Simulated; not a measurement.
## KTaO₃, first-principles data

KTaO3:
```
CELL_PARAMETERS angstrom
      3.98932     0.00000     0.00000
      0.00000     3.98932     0.00000
      0.00000     0.00000     3.98932
ATOMIC_POSITIONS crystal
  K  0.50000 0.50000 0.50000
  Ta 0.00000 0.00000 0.00000
  O  0.00000 0.50000 0.00000
  O  0.50000 0.00000 0.00000
  O  0.00000 0.00000 0.50000
```

Space group Pm-3m (No. 221), cubic perovskite; conventional cell a = b = c = 3.989 Å, α = β = γ = 90.00°.

Method: plane-wave PAW r²SCAN. Structure relaxed to zero pressure with the same functional. Other levels are named where they apply.

### Cell and energy

```yaml
volume_per_atom: 12.70 Å³
density: 7.01 g/cm³
Formation energy from the elements (no fitted shifts): -2908 meV/atom
```

### Electronic structure

```yaml
band_gap: 2.64 eV (indirect)
valence_band_maximum: at R
conduction_band_minimum: at Γ
smallest_direct_gap_on_the_standard_path: 3.30 eV
Electron effective mass, band 1 of 3 at the edge: 6.6 along [100], 0.62 along [110], 0.48 along [111] (mₑ)
Electron effective mass, band 2 of 3 at the edge: 0.29 along [100], 0.49 along [110], 0.39 along [111] (mₑ)
Electron effective mass, band 3 of 3 at the edge: 0.29 along [100], 0.29 along [110], 0.39 along [111] (mₑ)
Electron effective mass with spin–orbit coupling, band 1 of 2 at the edge: 0.78 along [100], 0.54 along [110], 0.45 along [111] (mₑ)
Electron effective mass with spin–orbit coupling, band 2 of 2 at the edge: 0.28 along [100], 0.33 along [110], 0.38 along [111] (mₑ)
HSE06 gap on the r²SCAN cell: 3.58 eV
Gap with spin–orbit coupling: 2.49 eV
```

### Mechanics

```yaml
Bulk modulus (Birch–Murnaghan fit): 2100 kbar
Pressure derivative B′: 4.4
Elastic constants (relaxed ions, GPa): C11 = 463, C12 = 83.4, C44 = 108
mechanical_stability: stable (all eigenvalues of C positive)
hill_bulk_and_shear_moduli: 210 and 136 GPa
Young's modulus: 335 GPa
Poisson's ratio: 0.23
debye_temperature_from_the_elastic_constants: 622 K
```

### Dielectric response

```yaml
Electronic dielectric constant ε∞ (DFPT): 4.89
Static dielectric constant ε0 (ions relaxed, cell fixed): 1540
Born charges (a third of the trace): K +1.13, Ta +8.54, O -3.23 e
```

### Phonons

```yaml
Highest zone-centre frequency (without LO–TO term): 532 cm⁻¹
zone_centre_stability: no imaginary mode at Γ
dynamical_stability_on_the_path: stable (no imaginary branch)
zero_point_energy: 59.5 meV/atom
Vibrational entropy at 300 K: 21.8 J/(K·mol of atoms)
```

### Charges

```yaml
bader_charges: K +0.84, Ta +3.04, O -1.29 e
```

Measured values beside these (the calculation is for a static lattice, so differences also hold thermal and zero-point effects unless the basis says static lattice):

| quantity | measured | r²SCAN | basis and source |
|---|---|---|---|
| gap (eV) | 3.64 | 2.64 (2.49 with spin–orbit coupling); HSE06 3.58 | indirect; temperature not stated; as given in Burak Himmetoglu, Anderson Janotti, Journal of Physics Condensed Matter (2016), arXiv:1601.06205 |
| B₀ (GPa) | 220 | 210 | temperature not stated; as given in S. Tinte, M. G. Stachiotti, C. O. Rodriguez et al., Physical review. B, Condensed matter (1998), arXiv:cond-mat/9809379 |
| ε∞ | 4.59 | 4.89 | room temperature; 300 K; as given in Yoshimasa Fujii, Tunetaro Sakudo, Journal of the Physical Society of Japan (1976), doi:10.1143/jpsj.41.888 |
| C11 (GPa) | 431 | 463 | temperature not stated; as given in arXiv:2111.11352 |
| C12 (GPa) | 103 | 83.4 | temperature not stated; as given in arXiv:2111.11352 |
| C44 (GPa) | 109 | 108 | temperature not stated; as given in arXiv:2111.11352 |

Symmetry was held in the r²SCAN relaxation. No spin polarisation was allowed. The references are the lowest solids computed at this level, not always the standard phases (solids in place of the gases). Scalar-relativistic: spin–orbit coupling is off unless named, which matters more the heavier the elements.

Potentials: the earlier of the program's two PAW sets. The files were generated under PBE; for other functionals the program regenerates the frozen cores, and for LDA and PBEsol the local potential too.
